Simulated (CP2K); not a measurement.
# C3H6O (oxetane): PBE/DZVP-MOLOPT-SR-GTH (core potential), part 2 of 2

CP2K 2026.2.

## 3. The doublet cation, same level

Contents of molecule.inp:

```
&GLOBAL
  PROJECT molecule
  RUN_TYPE ENERGY
  PRINT_LEVEL MEDIUM
&END

&FORCE_EVAL
  METHOD QUICKSTEP
  &DFT
    BASIS_SET_FILE_NAME BASIS_MOLOPT
    POTENTIAL_FILE_NAME GTH_POTENTIALS
    CHARGE 1
    MULTIPLICITY 2
    UKS T
    &QS
      METHOD GPW
      EPS_DEFAULT 1.0E-10
    &END
    &MGRID
      CUTOFF 400
      REL_CUTOFF 50
      NGRIDS 4
    &END
    # cluster boundary conditions
    &POISSON
      PERIODIC NONE
      POISSON_SOLVER MULTIPOLE
    &END
    # SCF settings
    &SCF
      SCF_GUESS ATOMIC
      EPS_SCF 1.0E-06
      MAX_SCF 30
      &OT
        MINIMIZER DIIS
        PRECONDITIONER FULL_ALL
      &END
      &OUTER_SCF
        EPS_SCF 1.0E-06
        MAX_SCF 5
      &END
    &END
    &XC
      &XC_FUNCTIONAL PBE
      &END
    &END
    &PRINT
      &MOMENTS
        PERIODIC F
        REFERENCE COM
        MAX_MOMENT 1
      &END
      &MO_CUBES
        NLUMO 3
        NHOMO -1
        WRITE_CUBE F
      &END
      &HIRSHFELD OFF
      &END
    &END
  &END
  &SUBSYS
    # vacuum box
    &CELL
      ABC 9.6 9.6 9
      PERIODIC NONE
    &END
    &COORD
      C      4.039830     5.589130     4.445470
      C      4.219580     4.074290     4.581930
      O      5.647240     4.199410     4.630490
      C      5.568990     5.627150     4.522480
      H      3.613770     5.923210     3.500540
      H      3.517100     6.074880     5.268110
      H      3.819830     3.630050     5.499460
      H      3.893180     3.475790     3.725320
      H      5.987190     6.124210     5.403970
      H      6.082900     5.995680     3.628830
    &END
    &KIND C
      BASIS_SET DZVP-MOLOPT-SR-GTH-q4
      POTENTIAL GTH-PBE-q4
    &END
    &KIND O
      BASIS_SET DZVP-MOLOPT-SR-GTH-q6
      POTENTIAL GTH-PBE-q6
    &END
    &KIND H
      BASIS_SET DZVP-MOLOPT-SR-GTH-q1
      POTENTIAL GTH-PBE-q1
    &END
  &END
&END
```

On the command line:

```sh
$ OMP_NUM_THREADS=1 cp2k.psmp -i molecule.inp > molecule.out 2>&1
```

Log:

```text
CP2K| version string:                                       CP2K version 2026.2
 CP2K| Input file name                                              molecule.inp

 GLOBAL| Basis set file name                                        BASIS_MOLOPT
 GLOBAL| Potential file name                                      GTH_POTENTIALS
 GLOBAL| Coordinate file name                                      __STD_INPUT__
 GLOBAL| Method name                                                        CP2K
 GLOBAL| Project name                                                   molecule
 GLOBAL| Run type                                                         ENERGY
 GLOBAL| FFT library                                                       FFTW3
 GLOBAL| Diagonalization library                                       ScaLAPACK
 GLOBAL| Global print level                                               MEDIUM
 GLOBAL| Total number of message passing processes                             1
 GLOBAL| Number of threads for this process                                    1
 GLOBAL| CPU model name                                                  UNKNOWN

 CELL| Volume [angstrom^3]:                                           829.440000
 CELL| Vector a [angstrom]:       9.600     0.000     0.000   |a| =     9.600000
 CELL| Vector b [angstrom]:       0.000     9.600     0.000   |b| =     9.600000
 CELL| Vector c [angstrom]:       0.000     0.000     9.000   |c| =     9.000000
 CELL| Angle (b,c), alpha [degree]:                                    90.000000
 CELL| Angle (a,c), beta  [degree]:                                    90.000000
 CELL| Angle (a,b), gamma [degree]:                                    90.000000
 CELL| Numerically orthorhombic:                                             YES
 CELL| Periodicity                                                          NONE

 GENERATE|  Preliminary Number of Bonds generated:                             0
 GENERATE|  Achieved consistency in connectivity generation.

 PW_GRID| Information for grid number                                          1
 PW_GRID| Cutoff [a.u.]                                                     34.5
 PW_GRID| spherical cutoff:                                                   NO
 PW_GRID|   Bounds   1              0      49                Points:          50
 PW_GRID|   Bounds   2              0      49                Points:          50
 PW_GRID|   Bounds   3              0      49                Points:          50
 PW_GRID| Volume element (a.u.^3)  0.4478E-01     Volume (a.u.^3)      5597.3386
 PW_GRID| Grid span                                                    HALFSPACE

 DFT| Spin unrestricted (spin-polarized) Kohn-Sham calculation               UKS
 DFT| Multiplicity                                                             2
 DFT| Number of spin states                                                    2
 DFT| Charge                                                                   1
 DFT| Self-interaction correction (SIC)                                       NO
 DFT| Cutoffs: density                                              1.000000E-10
 DFT|          gradient                                             1.000000E-10
 DFT|          tau                                                  1.000000E-10
 DFT|          cutoff_smoothing_range                               0.000000E+00
 DFT| XC density smoothing                                                  NONE
 DFT| XC derivatives                                                          PW

 FUNCTIONAL| PBE:

 QS| Method:                                                                 GPW
 QS| Density plane wave grid type                        NON-SPHERICAL FULLSPACE
 QS| Number of grid levels:                                                    4
 QS| Density cutoff [a.u.]:                                                200.0
 QS| Multi grid cutoff [a.u.]: 1) grid level                               200.0
 QS|                           2) grid level                                66.7
 QS|                           3) grid level                                22.2
 QS|                           4) grid level                                 7.4
 QS| Grid level progression factor:                                          3.0
 QS| Relative density cutoff [a.u.]:                                        25.0
 QS| Interaction thresholds: eps_pgf_orb:                                1.0E-05
 QS|                         eps_filter_matrix:                          0.0E+00
 QS|                         eps_core_charge:                            1.0E-12
 QS|                         eps_rho_gspace:                             1.0E-10
 QS|                         eps_rho_rspace:                             1.0E-10
 QS|                         eps_gvg_rspace:                             1.0E-05
 QS|                         eps_ppl:                                    1.0E-02
 QS|                         eps_ppnl:                                   1.0E-07

 ATOMIC KIND INFORMATION

  1. Atomic kind: C                                     Number of atoms:       3

     Orbital Basis Set                                     DZVP-MOLOPT-SR-GTH-q4

       Number of orbital shell sets:                                           1
       Number of orbital shells:                                               5
       Number of primitive Cartesian functions:                                5
[... 155 lines left out ...]
  Step     Update method      Time    Convergence         Total energy    Change
[... 1 line left out ...]
  Decoupling Energy:                                               0.0994689887
[... 1 line left out ...]
  Decoupling Energy:                                               0.0916755934
[... 1 line left out ...]
  Decoupling Energy:                                               0.0934203178
[... 1 line left out ...]
  Decoupling Energy:                                               0.0927513077
[... 1 line left out ...]
  Decoupling Energy:                                               0.0926778744
[... 1 line left out ...]
  Decoupling Energy:                                               0.0924967013
[... 1 line left out ...]
  Decoupling Energy:                                               0.0926166141
[... 1 line left out ...]
  Decoupling Energy:                                               0.0925455664
[... 1 line left out ...]
  Decoupling Energy:                                               0.0925928034
[... 1 line left out ...]
  Decoupling Energy:                                               0.0925747041
[... 1 line left out ...]
  Decoupling Energy:                                               0.0925864645
[... 1 line left out ...]
  Decoupling Energy:                                               0.0925675601
[... 1 line left out ...]
  Decoupling Energy:                                               0.0925860695
[... 1 line left out ...]
  Decoupling Energy:                                               0.0925786758
[... 1 line left out ...]
  Decoupling Energy:                                               0.0925802253
[... 1 line left out ...]
  Decoupling Energy:                                               0.0925849417
[... 1 line left out ...]
  Decoupling Energy:                                               0.0925903320
[... 1 line left out ...]
  Decoupling Energy:                                               0.0925898975
[... 1 line left out ...]
  Decoupling Energy:                                               0.0925881496
[... 1 line left out ...]
  Decoupling Energy:                                               0.0925964730
[... 1 line left out ...]
  Decoupling Energy:                                               0.0925898054
[... 1 line left out ...]
  Decoupling Energy:                                               0.0925915403
[... 1 line left out ...]
  Decoupling Energy:                                               0.0925898552
[... 1 line left out ...]
  Decoupling Energy:                                               0.0925896015
[... 1 line left out ...]
  Decoupling Energy:                                               0.0925893231
[... 1 line left out ...]
  Decoupling Energy:                                               0.0925903372
[... 1 line left out ...]
  Decoupling Energy:                                               0.0925904235
[... 1 line left out ...]
  Decoupling Energy:                                               0.0925912629
[... 1 line left out ...]
  Decoupling Energy:                                               0.0925914835
[... 1 line left out ...]
  Decoupling Energy:                                               0.0925912675
[... 11 lines left out ...]
  Core Hamiltonian energy:                                     27.08384133085377
  Hartree energy:                                              37.19576100378681
  Exchange-correlation energy:                                -10.55322885402253
[... 1 line left out ...]
  Total energy:                                               -36.26769937386837
[... 1 line left out ...]
  outer SCF iter =    1 RMS gradient =   0.17E-04 energy =        -36.2676993739
[... 12 lines left out ...]
  Step     Update method      Time    Convergence         Total energy    Change
  ------------------------------------------------------------------------------
  Decoupling Energy:                                               0.0925914798
     1 OT DIIS     0.15E+00    3.2     0.00001896       -36.2676996028 -2.29E-07
  Decoupling Energy:                                               0.0925913728
     2 OT DIIS     0.15E+00    1.6     0.00001367       -36.2676996897 -8.70E-08
  Decoupling Energy:                                               0.0925912560
     3 OT DIIS     0.15E+00    1.6     0.00000436       -36.2676997854 -9.56E-08
  Decoupling Energy:                                               0.0925913170
     4 OT DIIS     0.15E+00    1.6     0.00000248       -36.2676997932 -7.85E-09
  Decoupling Energy:                                               0.0925913418
     5 OT DIIS     0.15E+00    1.6     0.00000122       -36.2676997961 -2.85E-09
  Decoupling Energy:                                               0.0925913280
     6 OT DIIS     0.15E+00    1.6     0.00000058       -36.2676997969 -7.90E-10

  *** SCF run converged in     6 steps ***

  Electronic density on regular grids:        -23.0000000005       -0.0000000005
  Core density on regular grids:               23.9999999985       -0.0000000015
  Total charge density on r-space grids:        0.9999999980
  Total charge density g-space grids:           0.9999999980

  Overlap energy of the core charge distribution:               0.00000175802443
  Self energy of the core charge distribution:                -89.99407461251086
  Core Hamiltonian energy:                                     27.08393943378106
  Hartree energy:                                              37.19567705218575
  Exchange-correlation energy:                                -10.55324342833117

  Total energy:                                               -36.26769979685078

  outer SCF iter =    2 RMS gradient =   0.58E-06 energy =        -36.2676997969
  outer SCF loop converged in   2 iterations or   36 steps

  Integrated spin density:                                          1.0000000000
  Integrated absolute spin density:                                 1.0771787976
  Ideal and single determinant S**2 :                    0.750000       0.752690

 !-----------------------------------------------------------------------------!
                     Mulliken Population Analysis

 #  Atom  Element  Kind  Atomic population (alpha,beta) Net charge  Spin moment
       1     C        1         2.043178     2.021845    -0.065024     0.021333
       2     C        1         1.979993     1.949262     0.070745     0.030731
       3     O        2         3.227257     2.640354     0.132389     0.586903
[... 6 lines of this table left out ...]
      10     H        3         0.466413     0.395625     0.137962     0.070788
 # Total charge and spin       12.000000    11.000000     1.000000     1.000000

 !-----------------------------------------------------------------------------!

 ELECTRIC/MAGNETIC MOMENTS
  Reference Point [Bohr]              9.22650590      9.18555290      8.59205028
  Charges
    Electronic=    -23.00000000    Core=    24.00000000    Total=     1.00000000
  Dipoles are based on the traditional operator.
  Dipole moment [Debye]
    X= -0.1102218E+01 Y=  0.9530830E+00 Z= -0.9955335E-01  Total=      1.4605351

  Eigenvalues of the occupied subspace spin            1
 ---------------------------------------------
      -1.29149762     -0.93948768     -0.90668450     -0.75960505
      -0.73419598     -0.71090608     -0.69434967     -0.62490470
      -0.59616590     -0.55122784     -0.54847020     -0.52111230
 Fermi Energy [eV] :  -14.180187

  Eigenvalues of the occupied subspace spin            2
 ---------------------------------------------
      -1.26651063     -0.93101026     -0.89992950     -0.75074855
      -0.70784763     -0.70238639     -0.68571590     -0.61054287
      -0.56773567     -0.54530537     -0.54409475
 Fermi Energy [eV] :  -14.805571

  Using OT eigensolver for additional unoccupied orbitals spin            1
  Lowest Eigenvalues of the unoccupied subspace spin            1
 -----------------------------------------------------
 OT| Eigensolver reached convergence in 123 iterations
      -0.21672195     -0.15384369     -0.11911931

  Using OT eigensolver for additional unoccupied orbitals spin            2
  Lowest Eigenvalues of the unoccupied subspace spin            2
 -----------------------------------------------------
 OT| Eigensolver reached convergence in 155 iterations
      -0.47420315     -0.21028128     -0.14983259

 HOMO - LUMO gap [eV] :    8.282883
 HOMO - LUMO gap [eV] :    1.901847

 ENERGY| Total FORCE_EVAL ( QS ) energy [hartree]            -36.267699796850785

 MEMORY| Estimated peak process memory [MiB]                                 940

 -------------------------------------------------------------------------------
 ----                             MULTIGRID INFO                            ----
 -------------------------------------------------------------------------------
 count for grid        1:          10616          cutoff [a.u.]          200.00
 count for grid        2:           4549          cutoff [a.u.]           66.67
 count for grid        3:           2517          cutoff [a.u.]           22.22
 count for grid        4:            694          cutoff [a.u.]            7.41
 total gridlevel count  :          18376

 -------------------------------------------------------------------------------
 -                                                                             -
 -                                T I M I N G                                  -
 -                                                                             -
 -------------------------------------------------------------------------------
 SUBROUTINE                       CALLS  ASD         SELF TIME        TOTAL TIME
                                MAXIMUM       AVERAGE  MAXIMUM  AVERAGE  MAXIMUM
 CP2K                                 1  1.0    0.134    0.134   59.619   59.619
 qs_energies                          1  2.0    0.000    0.000   59.175   59.175
 scf_env_do_scf                       1  3.0    0.000    0.000   57.870   57.870
 scf_env_do_scf_inner_loop           36  4.0    0.002    0.002   55.053   55.053
 qs_ks_update_qs_env                 38  5.0    0.000    0.000   48.474   48.474
 rebuild_ks_matrix                   36  6.0    0.000    0.000   48.471   48.471
 qs_ks_build_kohn_sham_matrix        36  7.0    0.004    0.004   48.471   48.471
 qs_vxc_create                       36  8.0    0.001    0.001   37.485   37.485
 xc_vxc_pw_create                    36  9.0    0.623    0.623   37.485   37.485
 fft_wrap_pw1pw2                   1199 10.4    0.018    0.018   29.952   29.952
 fft_wrap_pw1pw2_200                761 11.9    0.226    0.226   28.957   28.957
 xc_rho_set_and_dset_create          36 10.0    0.589    0.589   22.803   22.803
 xc_pw_derive                       432 11.0    0.004    0.004   18.516   18.516
 fft3d_s                           1200 12.4   17.701   17.701   17.710   17.710
 xc_functional_eval                  36 11.0    0.000    0.000   14.612   14.612
 -------------------------------------------------------------------------------

 -------------------------------------------------------------------------------
```

Run time: 60 s. Hardware: 1 thread of Arm Neoverse V2, shared host; peak memory 0.92 GiB.

## 4. What came out

The summary covers parts 1 to 2.

At PBE/DZVP-MOLOPT-SR-GTH (core potential):

| quantity | value |
| --- | --- |
| singlet C3H6O: total energy | -36.60722 Eh |
| singlet C3H6O: dipole moment | 1.83 D |
| singlet C3H6O: HOMO energy | -5.45 eV |
| singlet C3H6O: LUMO energy | 1.22 eV |
| singlet C3H6O: HOMO–LUMO gap | 6.67 eV |
| doublet cation: total energy | -36.26770 Eh |
| doublet cation: HOMO energy (highest over α and β) | -14.18 eV |
| doublet cation: LUMO energy (lowest over α and β) | -12.90 eV |
| doublet cation: ⟨S²⟩ | 0.753 |
| vertical ionisation energy (to the doublet cation) | 9.239 eV |

Removing an electron at fixed nuclei costs 9.24 eV (213 kcal/mol). −ε(HOMO) before ionisation, 5.45 eV, is 3.78 eV below this ionisation energy. At PBE/DZVP-MOLOPT-SR-GTH: Experiment gives 1.94 D for the dipole moment (NIST CCCBDB), so the computed value is 0.11 D (6 %) too low.
